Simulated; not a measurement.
With PBE+D3(BJ) in a plane-wave PAW code, Rb in the bcc (W type) structure (Im-3m) relaxes to a = 5.558 Å.

Electronic character: metallic (no gap).

An equation-of-state fit gives a bulk modulus of 3.2 GPa. The relaxed-ion elastic constants in GPa are C11 = 3.5, C12 = 2.9, C44 = 2.3. The elastic constants imply a Debye temperature near 60.2 K.

Measured, for comparison: a (Å) 5.576 [static lattice; 0 K; as given in Gábor I. Csonka, John P. Perdew, Adrienn Ruzsinszky et al., Physical Review B (2009), arXiv:0903.4037] against 5.558; B₀ (GPa) 2.9 [static lattice; 0 K; sources disagree; as given in H. Levämäki, M. P. J. Punkkinen, K. Kokko et al., Physical Review B (2014), arXiv:1402.3671] against 3.2; C11 (GPa) 3.4 [temperature not stated; as given in arXiv:1601.06701] against 3.5. The calculation is for a static lattice.

The PBE+D3(BJ) relaxation kept the symmetry of its start. The pairwise dispersion correction was not fitted to metals. As this level gives no gap, shear constants depend on the k-mesh and smearing (Fermi–Dirac, 0.1 eV here). Scalar-relativistic: spin–orbit coupling is off unless named, which matters more the heavier the elements.

Potentials: the earlier of the program's two PAW sets.
